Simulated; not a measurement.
TiSe2 (CdI2 type, P-3m1) is relaxed with PBE+D3(BJ) (plane waves, PAW). What lattice parameters of the conventional cell result?

a = 3.482 Å, c = 5.863 Å.

Give the free coordinates with the occupied sites.

In one choice of origin and axes:

```json
[
 {"atom": "Se", "site": "2d", "symmetry": "3m.", "x": "0.3333", "y": "0.6667", "z": "0.2648"},
 {"atom": "Ti", "site": "1a", "symmetry": "-3m.", "x": "0.0000", "y": "0.0000", "z": "0.0000"}
]
```

Is it a metal or does it have a gap at this level?

No gap at this level.

Measured, for comparison: a (Å) 3.536 [temperature not stated; as given in Torbjörn Björkman, The Journal of Chemical Physics (2014), arXiv:1406.2436] against 3.482; c (Å) 5.996 [temperature not stated; as given in Torbjörn Björkman, The Journal of Chemical Physics (2014), arXiv:1406.2436] against 5.863. The calculation is for a static lattice.

The PBE+D3(BJ) relaxation kept the symmetry of its start; of distortions, only those at the zone centre were tested. The run is not spin-polarised. Scalar-relativistic: spin–orbit coupling is off unless named, which matters more the heavier the elements.

Potentials: the later of the program's two PAW sets.
